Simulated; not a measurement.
With DFT-r²SCAN+D4 with PAW potentials, Mg in the hcp (Mg type) structure (P6_3/mmc) relaxes to a = 3.228 Å, c = 5.147 Å. Mg has 12 nearest neighbours from 3.18 Å (anticuboctahedral).

Electronic character: metallic (no gap).

Measured, for comparison: V (Å³/atom) 22.65 [static lattice; 0 K; as given in K. Lejaeghere, V. Van Speybroeck, G. Van Oost et al., Critical reviews in solid state and materials sciences (2013), arXiv:1204.2733] against 23.23. The calculation is for a static lattice.

The cell was relaxed with r²SCAN+D4 under the symmetry of its start. The pairwise dispersion correction was not fitted to metals. Axis ratios of metals converge slowly with the k-mesh, so a and c are less sure than the volume.

Potentials: the later of the program's two PAW sets.
